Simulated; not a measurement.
# CHAl (singlet): wB97M-V, B2PLYP, RKS PBE0 over a scan of the angle Al1–C2–H3, cc-pVTZ, part 2 of 3

Gaussian basis; cc-pVTZ, all electrons in the functionals, frozen cores in the correlation of double hybrids and RPA. Earlier steps stand in the parts before.

**8. wB97M-V, 160.6°**

The input, in.yaml:

```yaml
crystal:
  periodic: [false, false, false]
  atoms:
    - {symbol: Al, position_ang: [0.000000, -0.342284, 1.545396]}
    - {symbol: C, position_ang: [0.000000, -0.081790, -0.286663]}
    - {symbol: H, position_ang: [0.000000, 0.424075, -1.258733]}
basis:
  gaussian: {orbitals: cc-pVTZ}
magnetization: {spin_polarized: true, initial_magnetization: 0}
hamiltonian: {xc: {name: wB97M-V}}
output: {forces: true, orbitals: {seedname: orbitals}}
```

Launch:

```sh
dft run in.yaml --threads 1 --pin off --events-out ev --progress --plain --max-ram 2393MiB
```

Output:

```text
Functional definition: wB97M-V
  name "wB97M-V"
  cite "Mardirossian & Head-Gordon, J. Chem. Phys. 144, 214110 (2016) doi:10.1063/1.4952647"
  cite "Becke, J. Chem. Phys. 107, 8554 (1997) doi:10.1063/1.475007"
  cite "Vydrov & Van Voorhis, J. Chem. Phys. 133, 244103 (2010) doi:10.1063/1.3521275"
  # Of w^i u^j: cxij and so on, Table III.
  parameter omega = 0.3/bohr
  parameter cx = 0.15
  parameter cx01 = 1.007
  parameter cx10 = 0.259
  parameter css00 = 0.443
  parameter css04 = -1.437
  parameter css10 = -4.535
  parameter css20 = -3.390
  parameter css43 = 4.278
  parameter cos00 = 1.000
  parameter cos10 = 1.358
  parameter cos20 = 2.924
  parameter cos21 = -8.812
  parameter cos60 = -1.390
  parameter cos61 = 9.142
  parameter b = 6.0
  parameter c = 0.01
  gx(w, u) = 1 - cx + cx01*u + cx10*w
  gss(w, u) = css00 + css04*u^4 + css10*w + css20*w^2 + css43*w^4*u^3
  gos(w, u) = cos00 + cos10*w + (cos20 + cos21*u)*w^2 + (cos60 + cos61*u)*w^6
  exchange = spin_sum(e_x_unif_sr(omega)*gx(b97_w, b97_u_x)) + cx*exact_x_sr(omega) + exact_x_lr(omega)
  correlation = spin_sum(e_c_pw_mod_same_spin*gss(b97_w, b97_u_same))
      + integral(e_c_pw_mod_opposite_spin*gos(b97_w_opposite, b97_u_opposite)) + vv10(b, c)
497 factors; their error is unknown
123 factors; integrals over basis functions are off by at most 6.7e-5 eV
mean field evaluation 1: about -7632.4544 eV, gradient 4.0e1 eV
mean field evaluation 2: about -7606.6293 eV, gradient 6.4e1 eV
mean field evaluation 4: about -7643.8071 eV, gradient 3.8e0 eV
mean field evaluation 8: about -7644.3952 eV, gradient 2.5e-1 eV
mean field evaluation 16: about -7644.4080 eV, gradient 2.3e-3 eV
mean field evaluation 32: about -7645.0736 eV, gradient 2.2e-3 eV
mean field evaluation 64: about -7645.0744 eV, gradient 2.1e-5 eV
mean field evaluation 96: about -7644.1272 eV, gradient 2.7e0 eV
mean field evaluation 128: about -7644.9538 eV, gradient 1.6e0 eV
mean field -7645.07440627 eV, -280.9513024129 hartree, gradient 2.6e-10 eV, S^2 1.007181; 10 other end points of the search recorded, 0 dependent functions left out
the calculation of the forces begins
reference -7645.07443935 eV, -280.9513036285 hartree; 10, 10 occupied and 68, 68 virtual orbitals, 497 factors
Total energy: -7645.07443935 eV, -280.9513036285 hartree
Atom 0 at     0.000000    -0.342284     1.545396 Å, force     0.000000    -0.265912     1.758728 eV/Å
Atom 1 at     0.000000    -0.081790    -0.286663 Å, force    -0.000000     0.439805    -2.035494 eV/Å
Atom 2 at     0.000000     0.424075    -1.258733 Å, force     0.000000    -0.173893     0.276767 eV/Å
Dipole moment:    -0.000000     0.051640    -0.194305 e Å
```

It took 2 min on 1 thread of Arm Neoverse V1, shared host.

From the report: ⟨S²⟩ of the determinant 1.007 (pure singlet: 0.00). The determinant is far from a pure spin state, so its energy mixes those of several spin states (harmless only where they are near-degenerate, as at dissociation).

From 134.6°: -4.5 kJ/mol.

**9. wB97M-V, 180.0°**

The input, in.yaml:

```yaml
crystal:
  periodic: [false, false, false]
  atoms:
    - {symbol: Al, position_ang: [0.000000, 0.000000, -1.598930]}
    - {symbol: C, position_ang: [0.000000, 0.000000, 0.251556]}
    - {symbol: H, position_ang: [0.000000, 0.000000, 1.347374]}
basis:
  gaussian: {orbitals: cc-pVTZ}
magnetization: {spin_polarized: true, initial_magnetization: 0}
hamiltonian: {xc: {name: wB97M-V}}
output: {orbitals: {seedname: orbitals}}
```

Launched as before.

Output, shortened:

```text
Functional definition: wB97M-V
  name "wB97M-V"
  cite "Mardirossian & Head-Gordon, J. Chem. Phys. 144, 214110 (2016) doi:10.1063/1.4952647"
  cite "Becke, J. Chem. Phys. 107, 8554 (1997) doi:10.1063/1.475007"
  cite "Vydrov & Van Voorhis, J. Chem. Phys. 133, 244103 (2010) doi:10.1063/1.3521275"
  # Of w^i u^j: cxij and so on, Table III.
[...]
  gx(w, u) = 1 - cx + cx01*u + cx10*w
[...]
      + integral(e_c_pw_mod_opposite_spin*gos(b97_w_opposite, b97_u_opposite)) + vv10(b, c)
497 factors; their error is unknown
123 factors; integrals over basis functions are off by at most 7.2e-5 eV
[...]
mean field -7645.07733543 eV, -280.9514100576 hartree, gradient 1.6e-5 eV, S^2 1.001969; 8 other end points of the search recorded, 0 dependent functions left out
reference -7645.07736854 eV, -280.9514112745 hartree; 10, 10 occupied and 68, 68 virtual orbitals, 497 factors
Total energy: -7645.07736854 eV, -280.9514112745 hartree
```

Run time: 43 s. Hardware: 1 thread of Arm Neoverse V1, shared host.

From the report: ⟨S²⟩ of the determinant 1.002 (pure singlet: 0.00). The determinant is far from a pure spin state, so its energy mixes those of several spin states (harmless only where they are near-degenerate, as at dissociation).

From 134.6°: -4.8 kJ/mol.

**10. B2PLYP, 70.6°**

The input, in.yaml:

```yaml
crystal:
  periodic: [false, false, false]
  atoms:
    - {symbol: Al, position_ang: [0.000000, 0.335343, 0.489883]}
    - {symbol: C, position_ang: [0.000000, -0.775921, -0.989775]}
    - {symbol: H, position_ang: [0.000000, 0.269137, -1.319432]}
basis:
  gaussian: {orbitals: cc-pVTZ}
magnetization: {spin_polarized: true, initial_magnetization: 0}
hamiltonian: {xc: {name: B2PLYP}}
correlation: {electrons: outside_noble_gas}
```

The command is unchanged.

Output, shortened:

```text
Functional definition: B2PLYP
  name "B2PLYP"
  cite "Grimme, J. Chem. Phys. 124, 034108 (2006) doi:10.1063/1.2148954"
  cite "Becke, Phys. Rev. A 38, 3098 (1988) doi:10.1103/PhysRevA.38.3098"
  cite "Lee, Yang & Parr, Phys. Rev. B 37, 785 (1988) doi:10.1103/PhysRevB.37.785"
[...]
471 factors; integrals over basis functions are off by at most 1.1e-3 eV
[...]
mean field -7639.60144652 eV, -280.7501748517 hartree, gradient 3.4e-6 eV, S^2 1.087244; 11 other end points of the search recorded, 0 dependent functions left out
6 core orbitals not correlated: weight in the atoms' cores, before any rotation towards them, 1.000 or more for the frozen orbitals, at most 0.000 for the correlated occupied ones
reference -7639.60156032 eV, -280.7501790339 hartree; 4, 4 occupied and 68, 68 virtual orbitals, 471 factors
second order -5.96176972 eV of doubles, -0.00000000 eV of singles
Total energy: -7641.21123815 eV, -280.8093336028 hartree
```

It took 18 s on 1 thread of Arm Neoverse V1, shared host.

From the report: ⟨S²⟩ of the determinant 1.087 (pure singlet: 0.00). The determinant is far from a pure spin state, so its energy mixes those of several spin states (harmless only where they are near-degenerate, as at dissociation).

**11. B2PLYP, 88.8°**

The input, in.yaml:

```yaml
crystal:
  periodic: [false, false, false]
  atoms:
    - {symbol: Al, position_ang: [0.000000, 0.256271, 0.545084]}
    - {symbol: C, position_ang: [0.000000, -0.606986, -1.091706]}
    - {symbol: H, position_ang: [0.000000, 0.372780, -1.582498]}
basis:
  gaussian: {orbitals: cc-pVTZ}
magnetization: {spin_polarized: true, initial_magnetization: 0}
hamiltonian: {xc: {name: B2PLYP}}
correlation: {electrons: outside_noble_gas}
```

The command is unchanged.

Output, shortened:

```text
Functional definition: B2PLYP
  name "B2PLYP"
  cite "Grimme, J. Chem. Phys. 124, 034108 (2006) doi:10.1063/1.2148954"
  cite "Becke, Phys. Rev. A 38, 3098 (1988) doi:10.1103/PhysRevA.38.3098"
  cite "Lee, Yang & Parr, Phys. Rev. B 37, 785 (1988) doi:10.1103/PhysRevB.37.785"
[...]
472 factors; integrals over basis functions are off by at most 7.3e-4 eV
[...]
mean field -7639.96411616 eV, -280.7635027154 hartree, gradient 1.8e-6 eV, S^2 1.091824; 13 other end points of the search recorded, 0 dependent functions left out
6 core orbitals not correlated: weight in the atoms' cores, before any rotation towards them, 1.000 or more for the frozen orbitals, at most 0.000 for the correlated occupied ones
reference -7639.96423012 eV, -280.7635069030 hartree; 4, 4 occupied and 68, 68 virtual orbitals, 472 factors
second order -5.83760928 eV of doubles, -0.00000000 eV of singles
Total energy: -7641.54038462 eV, -280.8214295127 hartree
```

Wall time 22 s (1 thread of Arm Neoverse V1, shared host).

From the report: ⟨S²⟩ of the determinant 1.092 (pure singlet: 0.00). The determinant is far from a pure spin state, so its energy mixes those of several spin states (harmless only where they are near-degenerate, as at dissociation).

**12. B2PLYP, 102.8°**

The input, in.yaml:

```yaml
crystal:
  periodic: [false, false, false]
  atoms:
    - {symbol: Al, position_ang: [0.000000, 0.190946, 0.578271]}
    - {symbol: C, position_ang: [0.000000, -0.466402, -1.151524]}
    - {symbol: H, position_ang: [0.000000, 0.446249, -1.758061]}
basis:
  gaussian: {orbitals: cc-pVTZ}
magnetization: {spin_polarized: true, initial_magnetization: 0}
hamiltonian: {xc: {name: B2PLYP}}
correlation: {electrons: outside_noble_gas}
```

Launched as before.

Output, shortened:

```text
Functional definition: B2PLYP
  name "B2PLYP"
  cite "Grimme, J. Chem. Phys. 124, 034108 (2006) doi:10.1063/1.2148954"
  cite "Becke, Phys. Rev. A 38, 3098 (1988) doi:10.1103/PhysRevA.38.3098"
  cite "Lee, Yang & Parr, Phys. Rev. B 37, 785 (1988) doi:10.1103/PhysRevB.37.785"
[...]
470 factors; integrals over basis functions are off by at most 8.9e-4 eV
[...]
mean field -7640.13730949 eV, -280.7698674528 hartree, gradient 3.7e-8 eV, S^2 1.091696; 11 other end points of the search recorded, 0 dependent functions left out
6 core orbitals not correlated: weight in the atoms' cores, before any rotation towards them, 1.000 or more for the frozen orbitals, at most 0.000 for the correlated occupied ones
reference -7640.13742355 eV, -280.7698716445 hartree; 4, 4 occupied and 68, 68 virtual orbitals, 470 factors
second order -5.75526712 eV of doubles, -0.00000000 eV of singles
Total energy: -7641.69134568 eV, -280.8269772291 hartree
```

Wall time 21 s (1 thread of Arm Neoverse V1, shared host).

From the report: ⟨S²⟩ of the determinant 1.092 (pure singlet: 0.00). The determinant is far from a pure spin state, so its energy mixes those of several spin states (harmless only where they are near-degenerate, as at dissociation).

**13. B2PLYP, 119.4°**

The input, in.yaml:

```yaml
crystal:
  periodic: [false, false, false]
  atoms:
    - {symbol: Al, position_ang: [0.000000, 0.109882, 0.606418]}
    - {symbol: C, position_ang: [0.000000, -0.290874, -1.200151]}
    - {symbol: H, position_ang: [0.000000, 0.524660, -1.932082]}
basis:
  gaussian: {orbitals: cc-pVTZ}
magnetization: {spin_polarized: true, initial_magnetization: 0}
hamiltonian: {xc: {name: B2PLYP}}
correlation: {electrons: outside_noble_gas}
```

The command is unchanged.

Output, shortened:

```text
Functional definition: B2PLYP
  name "B2PLYP"
  cite "Grimme, J. Chem. Phys. 124, 034108 (2006) doi:10.1063/1.2148954"
  cite "Becke, Phys. Rev. A 38, 3098 (1988) doi:10.1103/PhysRevA.38.3098"
  cite "Lee, Yang & Parr, Phys. Rev. B 37, 785 (1988) doi:10.1103/PhysRevB.37.785"
[...]
473 factors; integrals over basis functions are off by at most 1.2e-3 eV
[...]
mean field -7640.28972812 eV, -280.7754687339 hartree, gradient 1.1e-8 eV, S^2 1.085663; 13 other end points of the search recorded, 0 dependent functions left out
6 core orbitals not correlated: weight in the atoms' cores, before any rotation towards them, 1.000 or more for the frozen orbitals, at most 0.000 for the correlated occupied ones
reference -7640.28984179 eV, -280.7754729113 hartree; 4, 4 occupied and 68, 68 virtual orbitals, 473 factors
second order -5.67291818 eV of doubles, -0.00000000 eV of singles
Total energy: -7641.82152970 eV, -280.8317614037 hartree
```

It took 28 s on 1 thread of Arm Neoverse V1, shared host.

From the report: ⟨S²⟩ of the determinant 1.086 (pure singlet: 0.00). The determinant is far from a pure spin state, so its energy mixes those of several spin states (harmless only where they are near-degenerate, as at dissociation).

**14. B2PLYP, 134.6°**

The input, in.yaml:

```yaml
crystal:
  periodic: [false, false, false]
  atoms:
    - {symbol: Al, position_ang: [0.000000, 0.033682, 0.621048]}
    - {symbol: C, position_ang: [0.000000, -0.124908, -1.222629]}
    - {symbol: H, position_ang: [0.000000, 0.586788, -2.055880]}
basis:
  gaussian: {orbitals: cc-pVTZ}
magnetization: {spin_polarized: true, initial_magnetization: 0}
hamiltonian: {xc: {name: B2PLYP}}
correlation: {electrons: outside_noble_gas}
```

The command is unchanged.

Output, shortened:

```text
Functional definition: B2PLYP
  name "B2PLYP"
  cite "Grimme, J. Chem. Phys. 124, 034108 (2006) doi:10.1063/1.2148954"
  cite "Becke, Phys. Rev. A 38, 3098 (1988) doi:10.1103/PhysRevA.38.3098"
  cite "Lee, Yang & Parr, Phys. Rev. B 37, 785 (1988) doi:10.1103/PhysRevB.37.785"
[...]
473 factors; integrals over basis functions are off by at most 1.1e-3 eV
[...]
mean field -7640.38368986 eV, -280.7789217642 hartree, gradient 8.0e-10 eV, S^2 1.073346; 13 other end points of the search recorded, 0 dependent functions left out
6 core orbitals not correlated: weight in the atoms' cores, before any rotation towards them, 1.000 or more for the frozen orbitals, at most 0.000 for the correlated occupied ones
reference -7640.38380261 eV, -280.7789259079 hartree; 4, 4 occupied and 68, 68 virtual orbitals, 473 factors
second order -5.60648145 eV of doubles, -0.00000000 eV of singles
Total energy: -7641.89755261 eV, -280.8345551941 hartree
```

Run time: 36 s. Hardware: 1 thread of Arm Neoverse V1, shared host.

From the report: ⟨S²⟩ of the determinant 1.073 (pure singlet: 0.00). The determinant is far from a pure spin state, so its energy mixes those of several spin states (harmless only where they are near-degenerate, as at dissociation).

**15. B2PLYP, 142.4°**

The input, in.yaml:

```yaml
crystal:
  periodic: [false, false, false]
  atoms:
    - {symbol: Al, position_ang: [0.000000, -0.005870, 0.624344]}
    - {symbol: C, position_ang: [0.000000, -0.038409, -1.225855]}
    - {symbol: H, position_ang: [0.000000, 0.614829, -2.105683]}
basis:
  gaussian: {orbitals: cc-pVTZ}
magnetization: {spin_polarized: true, initial_magnetization: 0}
hamiltonian: {xc: {name: B2PLYP}}
correlation: {electrons: outside_noble_gas}
```

The command is unchanged.

Output, shortened:

```text
Functional definition: B2PLYP
  name "B2PLYP"
  cite "Grimme, J. Chem. Phys. 124, 034108 (2006) doi:10.1063/1.2148954"
  cite "Becke, Phys. Rev. A 38, 3098 (1988) doi:10.1103/PhysRevA.38.3098"
  cite "Lee, Yang & Parr, Phys. Rev. B 37, 785 (1988) doi:10.1103/PhysRevB.37.785"
[...]
473 factors; integrals over basis functions are off by at most 1.1e-3 eV
[...]
mean field -7640.41561974 eV, -280.7800951657 hartree, gradient 9.2e-10 eV, S^2 1.064059; 15 other end points of the search recorded, 0 dependent functions left out
6 core orbitals not correlated: weight in the atoms' cores, before any rotation towards them, 1.000 or more for the frozen orbitals, at most 0.000 for the correlated occupied ones
reference -7640.41573263 eV, -280.7800993143 hartree; 4, 4 occupied and 68, 68 virtual orbitals, 473 factors
second order -5.57498767 eV of doubles, -0.00000000 eV of singles
Total energy: -7641.92097930 eV, -280.8354161092 hartree
```

Run time: 44 s. Hardware: 1 thread of Arm Neoverse V1, shared host.

From the report: ⟨S²⟩ of the determinant 1.064 (pure singlet: 0.00). The determinant is far from a pure spin state, so its energy mixes those of several spin states (harmless only where they are near-degenerate, as at dissociation).

From 134.6°: -2.3 kJ/mol.

[end of part 2 of 3]
